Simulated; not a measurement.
**B₂+ (doublet): correlated methods under varied settings**

Aim: run B₂+ (doublet) at one geometry under a spread of methods and options, and see what each costs and gives.

Computed with an electronic-structure code, Gaussian basis. Level: the settings change from run to run.

11 further runs of the same task are left out: 1 for a known fault of the program, 3 that didn't finish, 7 set aside as unsound or not needed.

## 1. What is computed

The geometry is a PBE0/def2-TZVP stationary point (not a proven minimum) of the parent state, kept for this charge and spin.

2 atoms, charge 1, spin multiplicity 2.

Atoms are counted from 1 here; the program's logs count them from 0.

Bond lengths: B1–B2 1.641 Å.

## 2. CASSCF(5,6)/cc-pVDZ

Input file in.yaml:

```yaml
crystal:
  periodic: [false, false, false]
  atoms:
    - {symbol: B, position_ang: [0.000000, 0.000000, 0.000000]}
    - {symbol: B, position_ang: [0.000000, 0.000000, 1.640578]}
basis:
  gaussian: {orbitals: cc-pVDZ}
total_charge: 1
magnetization: {spin_polarized: false, initial_magnetization: 1}
hamiltonian: {pseudopotentials: {relativity: scalar}}
correlation: {active_space: {window: {electrons: 5, orbitals: 6}}}
output: {forces: true}
```

The run is started by

```bash
dft run in.yaml --threads 1 --pin off --events-out ev --progress --plain --max-ram 2176MiB
```

Standard output:

```text
Functional definition: HF
  name "HF"
  cite "Fock, Z. Phys. 61, 126 (1930) doi:10.1007/BF01340294"
  parent pbe
  exchange = exact_x
  correlation = 0
266 factors; integrals over basis functions are off by at most 1.4e-3 eV
mean field evaluation 1: about -1327.0319 eV, gradient 4.2e0 eV
mean field evaluation 2: about -1327.0334 eV, gradient 4.2e0 eV
mean field evaluation 4: about -1327.1758 eV, gradient 3.4e-1 eV
mean field evaluation 8: about -1327.1769 eV, gradient 1.3e-6 eV
mean field evaluation 16: about -1327.5009 eV, gradient 6.0e-2 eV
mean field evaluation 32: about -1327.0319 eV, gradient 4.2e0 eV
mean field evaluation 64: about -1327.5060 eV, gradient 2.0e-1 eV
mean field evaluation 96: about -1327.1769 eV, gradient 2.3e-3 eV
mean field evaluation 128: about -1327.5012 eV, gradient 9.9e-7 eV
mean field -1327.50840376 eV, -48.7850340208 hartree, gradient 1.2e-6 eV, S^2 0.750000; 13 other end points of the search recorded, 0 dependent functions left out
reference -1327.50840376 eV, -48.7850340208 hartree; 5, 4 occupied and 23, 24 virtual orbitals, 266 factors
state -1330.29704478 eV, -48.8875146880 hartree
the calculation of the forces begins
Total energy: -1330.29704478 eV, -48.8875146880 hartree
Relativity: scalar
Atom 0 at     0.000000     0.000000     0.000000 Å, force    -0.000000    -0.000000    -2.308394 eV/Å
Atom 1 at     0.000000     0.000000     1.640578 Å, force     0.000000     0.000000     2.308394 eV/Å
Dipole moment:     0.000000     0.000000     0.000000 e Å
```

It took 1.6 s on 1 thread of Arm Neoverse V1, shared host.

From the report: 300 determinants; active occupations 1.97, 1.60, 0.97, 0.38, 0.06, 0.02.

## 3. HF/6-31G

Input file in.yaml:

```yaml
crystal:
  periodic: [false, false, false]
  atoms:
    - {symbol: B, position_ang: [0.000000, 0.000000, 0.000000]}
    - {symbol: B, position_ang: [0.000000, 0.000000, 1.640578]}
basis:
  gaussian: {orbitals: 6-31G}
total_charge: 1
magnetization: {spin_polarized: false, initial_magnetization: 1}
hamiltonian: {xc: hf}
scf: {lower_state_search: light}
output: {orbitals: {seedname: orbitals}}
```

The command is unchanged.

Standard output:

```text
Functional definition: HF
  name "HF"
  cite "Fock, Z. Phys. 61, 126 (1930) doi:10.1007/BF01340294"
  parent pbe
  exchange = exact_x
  correlation = 0
252 factors; integrals over basis functions are off by at most 1.7e-4 eV
mean field evaluation 1: about -1326.2079 eV, gradient 4.2e0 eV
mean field evaluation 2: about -1326.2112 eV, gradient 4.3e0 eV
mean field evaluation 4: about -1326.3545 eV, gradient 4.0e-1 eV
mean field evaluation 8: about -1326.3558 eV, gradient 2.1e-4 eV
mean field evaluation 16: about -1326.7384 eV, gradient 1.4e-1 eV
mean field evaluation 32: about -1282.6828 eV, gradient 1.1e2 eV
mean field evaluation 64: about -1326.6917 eV, gradient 1.2e0 eV
mean field evaluation 96: about -1326.3517 eV, gradient 2.2e-1 eV
mean field evaluation 128: about -1326.3509 eV, gradient 5.8e-2 eV
mean field -1326.74631895 eV, -48.7570279203 hartree, gradient 6.2e-6 eV, S^2 0.750000; 6 other end points of the search recorded, 0 dependent functions left out
reference -1326.74631895 eV, -48.7570279203 hartree; 5, 4 occupied and 13, 14 virtual orbitals, 252 factors
Total energy: -1326.74631895 eV, -48.7570279203 hartree
```

Wall time 0.15 s (1 thread of Arm Neoverse V1, shared host).

## 4. MRCISD+Q(relaxed)(3,8)/cc-pVDZ

Input file in.yaml:

```yaml
crystal:
  periodic: [false, false, false]
  atoms:
    - {symbol: B, position_ang: [0.000000, 0.000000, 0.000000]}
    - {symbol: B, position_ang: [0.000000, 0.000000, 1.640578]}
basis:
  gaussian: {orbitals: cc-pVDZ}
total_charge: 1
magnetization: {spin_polarized: false, initial_magnetization: 1}
correlation: {method: fic_mrcisd_q_relaxed, electrons: outside_noble_gas, active_space: {window: {electrons: 3, orbitals: 8}}}
```

Same command.

Standard output (excerpt; [...] marks lines left out):

```text
Functional definition: HF
  name "HF"
  cite "Fock, Z. Phys. 61, 126 (1930) doi:10.1007/BF01340294"
  parent pbe
[...]
266 factors; integrals over basis functions are off by at most 1.4e-3 eV
[...]
mean field -1327.15437958 eV, -48.7720238719 hartree, gradient 1.2e-6 eV, S^2 0.750000; 12 other end points of the search recorded, 0 dependent functions left out
reference -1327.14700732 eV, -48.7717529466 hartree; 5, 4 occupied and 23, 24 virtual orbitals, 266 factors
state -1329.49763024 eV, -48.8581367453 hartree
contracted CI cycle   1: correlation 0.00000000 eV, 0.0000000000 hartree, residual 8.87e0 eV
contracted CI cycle   2: correlation -1.80018009 eV, -0.0661553980 hartree, residual 2.19e0 eV
contracted CI cycle   3: correlation -1.91659939 eV, -0.0704337286 hartree, residual 9.83e-1 eV
contracted CI cycle   4: correlation -1.93618929 eV, -0.0711536442 hartree, residual 5.09e-1 eV
contracted CI cycle   5: correlation -1.94239691 eV, -0.0713817697 hartree, residual 2.29e-1 eV
contracted CI cycle   6: correlation -1.94374322 eV, -0.0714312460 hartree, residual 1.18e-1 eV
contracted CI cycle   7: correlation -1.94407720 eV, -0.0714435193 hartree, residual 4.20e-2 eV
contracted CI cycle   8: correlation -1.94411992 eV, -0.0714450894 hartree, residual 1.38e-2 eV
contracted CI cycle   9: correlation -1.94412472 eV, -0.0714452658 hartree, residual 5.09e-3 eV
contracted CI cycle  10: correlation -1.94412539 eV, -0.0714452904 hartree, residual 2.30e-3 eV
contracted CI cycle  11: correlation -1.94412551 eV, -0.0714452946 hartree, residual 1.22e-3 eV
contracted CI cycle  12: correlation -1.94412554 eV, -0.0714452960 hartree, residual 6.58e-4 eV
state -1329.49763024 eV, -48.8581367453 hartree; corrected -1331.55914168 eV, -48.9338958935 hartree
Total energy: -1331.55914168 eV, -48.9338958935 hartree
```

Run time: 2 s. Hardware: 1 thread of Arm Neoverse V1, shared host.

From the report: 28 determinants; active occupations 1.63, 0.96, 0.34, 0.05, 0.01, 0.01, 0.01, 0.00.

## 5. CCSDT(Q)/B/STO-3G

Input file in.yaml:

```yaml
crystal:
  periodic: [false, false, false]
  atoms:
    - {symbol: B, position_ang: [0.000000, 0.000000, 0.000000]}
    - {symbol: B, position_ang: [0.000000, 0.000000, 1.640578]}
basis:
  gaussian: {orbitals: STO-3G}
total_charge: 1
magnetization: {spin_polarized: false, initial_magnetization: 1}
hamiltonian: {xc: {name: PBE0}}
correlation: {method: ccsdt_q_b, electrons: outside_noble_gas}
```

Same command.

Standard output (excerpt; [...] marks lines left out):

```text
Functional definition: PBE0
  name "PBE0"
  cite "Adamo & Barone, J. Chem. Phys. 110, 6158 (1999) doi:10.1063/1.478522"
  cite "Perdew, Burke & Ernzerhof, Phys. Rev. Lett. 77, 3865 (1996) doi:10.1103/PhysRevLett.77.3865"
  parent pbe
[...]
149 factors; integrals over basis functions are off by at most 2.1e-8 eV
[...]
mean field -1315.91738518 eV, -48.3590719445 hartree, gradient 9.1e-8 eV, S^2 0.750000; 2 other end points of the search recorded, 0 dependent functions left out
[...]
unrestricted determinant -1312.03536353 eV, -48.2164102803 hartree, S^2 1.6788
2 core orbitals not correlated: weight in the atoms' cores, before any rotation towards them, 1.000 or more for the frozen orbitals, at most 0.000 for the correlated occupied ones
reference -1309.53849998 eV, -48.1246522371 hartree; 3, 2 occupied and 5, 6 virtual orbitals, 149 factors
second order -2.98504989 eV of doubles, -0.08158826 eV of singles
cycle   1  -3.17933739 eV  change   -8.6e-1 eV  update   1.2e-1
[...]
cycle  21  -4.46353665 eV  change    2.9e-7 eV  update   8.0e-8
perturbative correction -0.01721506 eV, -0.0006326418 hartree
WARN: these amplitudes may be one of several solutions (largest doubles amplitude 0.44, level shift 4.26 eV)
Total energy: -1314.01925169 eV, -48.2893168252 hartree
```

Wall time 1.9 s (1 thread of Arm Neoverse V1, shared host).

From the report: correlation -4.4808 eV; T1 0.016; largest double amplitude 0.44. The orbitals are Kohn-Sham ones, so correlation energy and T1 don't compare with those on Hartree-Fock orbitals. The report flags that the cluster equations may have other roots.

## 6. CISD/aug-cc-pVDZ

Input file in.yaml:

```yaml
crystal:
  periodic: [false, false, false]
  atoms:
    - {symbol: B, position_ang: [0.000000, 0.000000, 0.000000]}
    - {symbol: B, position_ang: [0.000000, 0.000000, 1.640578]}
basis:
  gaussian: {orbitals: aug-cc-pVDZ, point_charges: [{charge: -1.00, position_ang: [4.088, 0.781, -0.933]}]}
total_charge: 1
magnetization: {spin_polarized: false, initial_magnetization: 1}
correlation: {active_space: {ras: {orbitals: [2, 1, 41], electrons: 5, max_holes: 2, max_particles: 2}, fixed_orbitals: true}}
scf: {lower_state_search: full}
```

The command is unchanged.

Standard output (excerpt; [...] marks lines left out):

```text
Functional definition: HF
  name "HF"
  cite "Fock, Z. Phys. 61, 126 (1930) doi:10.1007/BF01340294"
  parent pbe
[...]
460 factors; integrals over basis functions are off by at most 1.3e-3 eV
[...]
mean field -1330.63030597 eV, -48.8997618107 hartree, gradient 2.6e-6 eV, S^2 0.750000; 17 other end points of the search recorded, 0 dependent functions left out
reference -1330.63030597 eV, -48.8997618107 hartree; 5, 4 occupied and 41, 42 virtual orbitals, 460 factors
state -1333.93848154 eV, -49.0213350207 hartree
Total energy: -1333.93848154 eV, -49.0213350207 hartree
```

Wall time 1.8 s (1 thread of Arm Neoverse V1, shared host).

From the report: 18,822 determinants.

## 7. BCCD on ROHF/def2-SVP

Input file in.yaml:

```yaml
crystal:
  periodic: [false, false, false]
  atoms:
    - {symbol: B, position_ang: [0.000000, 0.000000, 0.000000]}
    - {symbol: B, position_ang: [0.000000, 0.000000, 1.640578]}
basis:
  gaussian: {orbitals: def2-SVP}
total_charge: 1
magnetization: {spin_polarized: false, initial_magnetization: 1}
correlation: {method: bccd, electrons: all}
output: {forces: true}
```

Launched as before.

Standard output (excerpt; [...] marks lines left out):

```text
Functional definition: HF
  name "HF"
  cite "Fock, Z. Phys. 61, 126 (1930) doi:10.1007/BF01340294"
  parent pbe
[...]
290 factors; integrals over basis functions are off by at most 1.2e-3 eV
[...]
mean field -1325.61219746 eV, -48.7153497246 hartree, gradient 2.9e-6 eV, S^2 0.750000; 15 other end points of the search recorded, 0 dependent functions left out
[...]
determinant -1325.61219746 eV, -48.7153497246 hartree, with singles and doubles -1329.23488626 eV, -48.8484810822 hartree
determinant -1325.58060022 eV, -48.7141885474 hartree, with singles and doubles -1329.22464639 eV, -48.8481047739 hartree
determinant -1325.19285730 eV, -48.6999392578 hartree, with singles and doubles -1329.73597985 eV, -48.8668959322 hartree
determinant -1323.73322455 eV, -48.6462987437 hartree, with singles and doubles -1327.54239305 eV, -48.7862831041 hartree
[...]
determinant -1325.58060022 eV, -48.7141885474 hartree, with singles and doubles -1329.23186414 eV, -48.8483700216 hartree
determinant -1325.19285730 eV, -48.6999392578 hartree, with singles and doubles -1329.73393477 eV, -48.8668207769 hartree
unrestricted determinant -1327.35582457 eV, -48.7794268389 hartree, S^2 1.6898
reference -1325.19285730 eV, -48.6999392578 hartree; 5, 4 occupied and 23, 24 virtual orbitals, 290 factors
second order -3.32445731 eV of doubles, -0.03625981 eV of singles
cycle   1  -4.49257682 eV  change    4.9e-2 eV  update   1.6e-2
[...]
cycle   6  -4.49519898 eV  change    3.4e-7 eV  update   9.8e-7
WARN: the results are in doubt because among natural orbitals full CI differs from the method by -0.097 eV
[...]
Total energy: -1329.68805628 eV, -48.8651347733 hartree
Atom 0 at     0.000000     0.000000     0.000000 Å, force    -0.000000    -0.000000    -2.100366 eV/Å
Atom 1 at     0.000000     0.000000     1.640578 Å, force     0.000000     0.000000     2.100366 eV/Å
Dipole moment:     0.000000    -0.000000     0.000001 e Å
In doubt: among natural orbitals full CI differs from the method by -0.097 eV
```

It took 3.6 s on 1 thread of Arm Neoverse V1, shared host.

From the report: correlation -4.4952 eV; largest double amplitude 0.39. Mind the lines of doubt at the end of the log.

## 8. The runs in one table

Where basis and cores are those of an earlier FCI/cc-pVDZ run (-1331.5240 eV), and the state is the same kind, the miss against it is given. † marks a result that the program doubts.

```csv
level,correlated,functions,energy (eV),from FCI (meV),time
"CASSCF(5,6)/cc-pVDZ (relativity set)",,28,-1330.2970,,1.6 s
HF/6-31G,,18,-1326.7463,,0.15 s
"MRCISD+Q(relaxed)(3,8)/cc-pVDZ",outside noble gas,28,-1331.5591,-35.2,2 s
CCSDT(Q)/B/STO-3G (on PBE0 orbitals) †,outside noble gas,10,-1314.0193,,1.9 s
CISD/aug-cc-pVDZ (beside a point charge),outside noble gas,46,-1333.9385,,1.8 s
BCCD on ROHF/def2-SVP †,all,28,-1329.6881,,3.6 s
```

## 9. Summary of results

| quantity | value |
| --- | --- |
| runs | 6 |
| quickest | HF/6-31G, 0.15 s |
| slowest | BCCD on ROHF/def2-SVP †, 3.6 s |

Total energies in different bases, with other cores or another treatment of relativity can't be set against each other. BCCD on ROHF/def2-SVP † took 24 times as long as HF/6-31G; the jobs differ in more than the method.
